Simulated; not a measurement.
According to the unnamed program at the HSE06 level (PAW), LaAlO3 in the cubic perovskite structure (Pm-3m) relaxes to a = 3.776 Å. La has 12 nearest neighbours from 2.67 Å (cuboctahedral); Al has 6 nearest neighbours from 1.89 Å (octahedral).

The Kohn–Sham gap is 4.88 eV (indirect). The valence maximum lies at R and the conduction minimum at Γ. Gap from HSE06 with spin–orbit coupling: 4.87 eV (at the special points and the edges found without it).

An equation-of-state fit gives a bulk modulus of 213 GPa. Bader charges are La +2.21, Al +2.59, O -1.60 e.

Measured, for comparison: a (Å) 3.810 [high temperature; as given in Fedwa El-Mellouhi, Edward N. Brothers, Melissa J. Lucero et al., Physical Review B (2013), arXiv:1211.6371] against 3.776. The calculation is for a static lattice.

This is a known high-temperature phase of the composition, computed here at zero pressure and temperature. Symmetry was held in the HSE06 relaxation; its stability against distortions is not shown here. The hybrid was solved on a coarse mesh, the path and, where they were found, the r²SCAN edge points; its band edges are the extreme levels among these. Spin–orbit coupling is left out wherever it is not named.

Potentials: the earlier of the program's two PAW sets. The files were generated under PBE; for other functionals the program regenerates the frozen cores, and for LDA and PBEsol the local potential too.
